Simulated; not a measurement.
# CHAlO (triplet): one geometry, many settings

What do other methods and options give for CHAlO (triplet) at this geometry, and how long do they take?

The runs use an electronic-structure code, Gaussian basis; the settings change from run to run.

17 further runs of the same task are left out: 7 that didn't finish, 10 set aside as unsound or not needed.

## Step 1: The system

The geometry is a PBE0/def2-TZVP stationary point (not a proven minimum) of the parent state, kept for this charge and spin.

4 atoms, charge 0, spin multiplicity 3.

Atoms are counted from 1 here; the program's logs count them from 0.

Bond lengths: Al1–C2 2.203 Å, Al1–H4 1.641 Å, C2–O3 1.130 Å. Angles: C2–Al1–H4 84.1°, Al1–C2–O3 160.0°.

Coordinates:

```xyz
4
charge 0, multiplicity 3
Al    0.00000   -0.11308    1.40612
C     0.00000    0.18916   -0.77579
O     0.00000   -0.04750   -1.88106
H     0.00000    1.52703    1.46284
```

## Step 2: CCSD on UHF/cc-pVDZ

Contents of in.yaml:

```yaml
crystal:
  periodic: [false, false, false]
  atoms:
    - {symbol: Al, position_ang: [0.000000, -0.113080, 1.406118]}
    - {symbol: C, position_ang: [0.000000, 0.189159, -0.775794]}
    - {symbol: O, position_ang: [0.000000, -0.047504, -1.881062]}
    - {symbol: H, position_ang: [0.000000, 1.527034, 1.462841]}
basis:
  gaussian: {orbitals: cc-pVDZ}
magnetization: {spin_polarized: true, initial_magnetization: 2}
correlation: {method: ccsd, electrons: outside_noble_gas, diis_vectors: 4}
scf: {lower_state_search: off}
```

Run with:

```sh
> dft run in.yaml --threads 1 --pin off --events-out ev --progress --plain --max-ram 2393MiB
```

What it wrote, shortened:

```text
Functional definition: HF
  name "HF"
  cite "Fock, Z. Phys. 61, 126 (1930) doi:10.1007/BF01340294"
  parent pbe
[...]
488 factors; integrals over basis functions are off by at most 9.2e-4 eV
[...]
mean field -9664.58970314 eV, -355.1671206961 hartree, gradient 3.6e-6 eV, S^2 2.007239; 0 other end points of the search recorded, 0 dependent functions left out
7 core orbitals not correlated: weight in the atoms' cores, before any rotation towards them, 1.000 or more for the frozen orbitals, at most 0.000 for the correlated occupied ones
reference -9664.58970314 eV, -355.1671206961 hartree; 8, 6 occupied and 36, 38 virtual orbitals, 488 factors
second order -9.15807235 eV of doubles, -0.00000000 eV of singles
cycle   1  -9.15518606 eV  change    2.9e-3 eV  update   1.1e-1
[...]
cycle  13  -9.67759866 eV  change   -2.1e-6 eV  update   8.2e-6
Total energy: -9674.26730179 eV, -355.5227658870 hartree
Checks for a lower state left out: stability, starts, cluster_reference, orbital_swaps, neighbouring_geometries, increment
```

Run time: 0.75 s. Hardware: 1 thread of Intel Xeon 6975P-C, shared host.

From the report: ⟨S²⟩ of the determinant 2.007 (pure triplet: 2.00); correlation -9.6776 eV; T1 0.025; largest double amplitude 0.05.

## Step 3: CCSD(T) on UHF/cc-pVDZ

in.yaml: that of step 2 with these lines changed.

```diff
@@ -8,5 +8,6 @@
 basis:
-  gaussian: {orbitals: cc-pVDZ}
+  gaussian: {orbitals: cc-pVDZ, fitting: {mean_field: def2-universal-jkfit}}
 magnetization: {spin_polarized: true, initial_magnetization: 2}
-correlation: {method: ccsd, electrons: outside_noble_gas, diis_vectors: 4}
-scf: {lower_state_search: off}
+hamiltonian: {pseudopotentials: {relativity: scalar}}
+correlation: {method: ccsd_t, electrons: all}
+scf: {omitted_lower_state_checks: [cluster_reference]}
```

The command is unchanged.

What it wrote, shortened:

```text
Functional definition: HF
  name "HF"
  cite "Fock, Z. Phys. 61, 126 (1930) doi:10.1007/BF01340294"
  parent pbe
[...]
298 factors; integrals over basis functions are off by at most 4.2e-1 eV
[...]
mean field -9677.04022561 eV, -355.6246689576 hartree, gradient 1.7e-6 eV, S^2 2.007338; 2 other end points of the search recorded, 0 dependent functions left out
reference -9677.04022561 eV, -355.6246689576 hartree; 15, 13 occupied and 36, 38 virtual orbitals, 298 factors
second order -9.41092935 eV of doubles, -0.00000000 eV of singles
cycle   1  -9.39268783 eV  change    1.8e-2 eV  update   1.1e-1
[...]
cycle  12  -9.91845827 eV  change    1.3e-5 eV  update   1.0e-5
perturbative correction -0.37911939 eV, -0.0139323806 hartree
Total energy: -9687.33780327 eV, -356.0030979568 hartree
Relativity: scalar
Checks for a lower state left out: cluster_reference
```

Run time: 2.2 s. Hardware: 1 thread of Intel Xeon 6975P-C, shared host.

From the report: ⟨S²⟩ of the determinant 2.007 (pure triplet: 2.00); correlation -10.2976 eV; T1 0.018; largest double amplitude 0.05.

## Step 4: HF/6-31G*

Contents of in.yaml:

```yaml
crystal:
  periodic: [false, false, false]
  atoms:
    - {symbol: Al, position_ang: [0.000000, -0.113080, 1.406118]}
    - {symbol: C, position_ang: [0.000000, 0.189159, -0.775794]}
    - {symbol: O, position_ang: [0.000000, -0.047504, -1.881062]}
    - {symbol: H, position_ang: [0.000000, 1.527034, 1.462841]}
basis:
  gaussian: {orbitals: "6-31G*"}
magnetization: {spin_polarized: false, initial_magnetization: 2}
hamiltonian: {xc: hf}
accuracy: high
output: {orbitals: {seedname: orbitals}}
```

Launched as before.

What it wrote:

```text
Functional definition: HF
  name "HF"
  cite "Fock, Z. Phys. 61, 126 (1930) doi:10.1007/BF01340294"
  parent pbe
  exchange = exact_x
  correlation = 0
965 factors; integrals over basis functions are off by at most 3.6e-9 eV
mean field evaluation 1: about -9661.2639 eV, gradient 2.5e1 eV
mean field evaluation 2: about -9661.3069 eV, gradient 2.6e1 eV
mean field evaluation 4: about -9663.6614 eV, gradient 3.3e0 eV
mean field evaluation 8: about -9663.8469 eV, gradient 8.6e-1 eV
mean field evaluation 16: about -9663.8626 eV, gradient 1.2e-5 eV
mean field evaluation 32: about -9657.9202 eV, gradient 3.0e-1 eV
mean field -9663.86264710 eV, -355.1404018796 hartree, gradient 1.3e-8 eV, S^2 2.000000; 1 other end points of the search recorded, 0 dependent functions left out
reference -9663.86264710 eV, -355.1404018796 hartree; 15, 13 occupied and 36, 38 virtual orbitals, 965 factors
Total energy: -9663.86264710 eV, -355.1404018796 hartree
```

Run time: 0.54 s. Hardware: 1 thread of Intel Xeon 6975P-C, shared host.

## Step 5: MP2 on UHF/cc-pVDZ

in.yaml: that of step 4 with these lines changed.

```diff
@@ -8,6 +8,4 @@
 basis:
-  gaussian: {orbitals: "6-31G*"}
-magnetization: {spin_polarized: false, initial_magnetization: 2}
-hamiltonian: {xc: hf}
-accuracy: high
-output: {orbitals: {seedname: orbitals}}
+  gaussian: {orbitals: cc-pVDZ}
+magnetization: {spin_polarized: true, initial_magnetization: 2}
+correlation: {method: mp2, electrons: outside_noble_gas}
```

The command is unchanged.

What it wrote:

```text
Functional definition: HF
  name "HF"
  cite "Fock, Z. Phys. 61, 126 (1930) doi:10.1007/BF01340294"
  parent pbe
  exchange = exact_x
  correlation = 0
488 factors; integrals over basis functions are off by at most 9.2e-4 eV
mean field evaluation 1: about -9661.4459 eV, gradient 1.9e1 eV
mean field evaluation 2: about -9661.4514 eV, gradient 1.9e1 eV
mean field evaluation 4: about -9664.2132 eV, gradient 3.3e0 eV
mean field evaluation 8: about -9664.5802 eV, gradient 3.5e-1 eV
mean field evaluation 16: about -9663.2401 eV, gradient 2.5e-1 eV
mean field -9664.58970314 eV, -355.1671206961 hartree, gradient 3.6e-6 eV, S^2 2.007239; 2 other end points of the search recorded, 0 dependent functions left out
7 core orbitals not correlated: weight in the atoms' cores, before any rotation towards them, 1.000 or more for the frozen orbitals, at most 0.000 for the correlated occupied ones
reference -9664.58970314 eV, -355.1671206961 hartree; 8, 6 occupied and 36, 38 virtual orbitals, 488 factors
second order -9.15807235 eV of doubles, -0.00000000 eV of singles
Total energy: -9673.74777549 eV, -355.5036736474 hartree
```

Run time: 0.45 s. Hardware: 1 thread of Intel Xeon 6975P-C, shared host.

From the report: ⟨S²⟩ of the determinant 2.007 (pure triplet: 2.00).

## Step 6: BCCD on UHF/cc-pVDZ

in.yaml: that of step 5 with these lines changed.

```diff
@@ -10,2 +10,4 @@
 magnetization: {spin_polarized: true, initial_magnetization: 2}
-correlation: {method: mp2, electrons: outside_noble_gas}
+correlation: {method: bccd, electrons: outside_noble_gas}
+scf: {lower_state_search: light}
+output: {forces: true}
```

The command is unchanged.

What it wrote, shortened:

```text
Functional definition: HF
  name "HF"
  cite "Fock, Z. Phys. 61, 126 (1930) doi:10.1007/BF01340294"
  parent pbe
[...]
488 factors; integrals over basis functions are off by at most 9.2e-4 eV
[...]
mean field -9664.58970314 eV, -355.1671206961 hartree, gradient 3.6e-6 eV, S^2 2.007239; 3 other end points of the search recorded, 0 dependent functions left out
determinant -9664.58970314 eV, -355.1671206961 hartree, with singles and doubles -9674.26666856 eV, -355.5227426161 hartree
determinant -9663.24075230 eV, -355.1175476674 hartree, with singles and doubles -9672.73332430 eV, -355.4663932537 hartree
determinant -9661.34674770 eV, -355.0479442819 hartree, with singles and doubles -9671.19124264 eV, -355.4097227981 hartree
7 core orbitals not correlated: weight in the atoms' cores, before any rotation towards them, 1.000 or more for the frozen orbitals, at most 0.000 for the correlated occupied ones
reference -9664.58970314 eV, -355.1671206961 hartree; 8, 6 occupied and 36, 38 virtual orbitals, 488 factors
second order -9.15807235 eV of doubles, -0.00000000 eV of singles
cycle   1  -9.63558542 eV  change    4.1e-2 eV  update   2.0e-2
[...]
cycle  13  -9.63916342 eV  change    1.3e-7 eV  update   8.9e-7
[...]
Total energy: -9674.22886655 eV, -355.5213534180 hartree
Atom 0 at     0.000000    -0.113080     1.406118 Å, force     0.000000     1.317028    -0.929397 eV/Å
Atom 1 at     0.000000     0.189159    -0.775794 Å, force     0.000000    -1.005160     1.783081 eV/Å
Atom 2 at     0.000000    -0.047504    -1.881062 Å, force    -0.000000     0.186389    -1.532790 eV/Å
Atom 3 at     0.000000     1.527034     1.462841 Å, force    -0.000000    -0.498257     0.679107 eV/Å
Dipole moment:    -0.000000    -0.179872    -0.138596 e Å
```

Wall time 5.5 s (1 thread of Intel Xeon 6975P-C, shared host).

From the report: ⟨S²⟩ of the determinant 2.007 (pure triplet: 2.00); correlation -9.6392 eV; largest double amplitude 0.06.

## Step 7: CCSD(T)/cc-pVDZ

in.yaml: that of step 6 with these lines changed.

```diff
@@ -9,5 +9,5 @@
   gaussian: {orbitals: cc-pVDZ}
-magnetization: {spin_polarized: true, initial_magnetization: 2}
-correlation: {method: bccd, electrons: outside_noble_gas}
-scf: {lower_state_search: light}
-output: {forces: true}
+magnetization: {spin_polarized: false, initial_magnetization: 2}
+hamiltonian: {xc: {name: PBE0}}
+correlation: {method: ccsd_t, electrons: all}
+accuracy: high
```

Launched as before.

What it wrote, shortened:

```text
Functional definition: PBE0
  name "PBE0"
  cite "Adamo & Barone, J. Chem. Phys. 110, 6158 (1999) doi:10.1063/1.478522"
  cite "Perdew, Burke & Ernzerhof, Phys. Rev. Lett. 77, 3865 (1996) doi:10.1103/PhysRevLett.77.3865"
  parent pbe
[...]
1057 factors; integrals over basis functions are off by at most 3.5e-9 eV
[...]
mean field -9687.87786330 eV, -356.0229447967 hartree, gradient 1.5e-8 eV, S^2 2.000000; 4 other end points of the search recorded, 0 dependent functions left out
[...]
reference -9663.99677059 eV, -355.1453308269 hartree; 15, 13 occupied and 36, 38 virtual orbitals, 1057 factors
second order -10.06750848 eV of doubles, -0.41315188 eV of singles
cycle   1  -9.93586455 eV  change    5.3e-1 eV  update   1.2e-1
[...]
cycle  24  -10.46461787 eV  change  -6.6e-10 eV  update   3.1e-9
perturbative correction -0.42924228 eV, -0.0157743630 hartree
Total energy: -9674.89063075 eV, -355.5456728036 hartree
```

Wall time 10 s (1 thread of Intel Xeon 6975P-C, shared host); peak memory 0.32 GiB.

From the report: correlation -10.8939 eV; T1 0.019; largest double amplitude 0.06. The orbitals are Kohn-Sham ones, so correlation energy and T1 don't compare with those on Hartree-Fock orbitals.

## Step 8: The runs in one table

Where basis and cores are those of an earlier UCCSDT(Q)/cc-pVDZ run (-9674.7081 eV), and the state is the same kind, the miss against it is given.

```
                                  level         correlated  functions  energy (eV)  from UCCSDT(Q) (meV)    time
                    CCSD on UHF/cc-pVDZ  outside noble gas         51   -9674.2673                 440.8  0.75 s
CCSD(T) on UHF/cc-pVDZ (relativity set)                all         51   -9687.3378                         2.2 s
                              HF/6-31G*                            51   -9663.8626                        0.54 s
                     MP2 on UHF/cc-pVDZ  outside noble gas         51   -9673.7478                 960.3  0.45 s
                    BCCD on UHF/cc-pVDZ  outside noble gas         51   -9674.2289                 479.2   5.5 s
     CCSD(T)/cc-pVDZ (on PBE0 orbitals)                all         51   -9674.8906                          10 s
```

## Step 9: Summary of results

```
quantity                                     value
    runs                                         6
quickest                MP2 on UHF/cc-pVDZ, 0.45 s
 slowest  CCSD(T)/cc-pVDZ (on PBE0 orbitals), 10 s
```

Total energies in different bases, with other cores or another treatment of relativity can't be set against each other. CCSD(T)/cc-pVDZ (on PBE0 orbitals) took 22 times as long as MP2 on UHF/cc-pVDZ; the jobs differ in more than the method. Among the correlated runs with a miss given, it spans +441 to +960 meV.
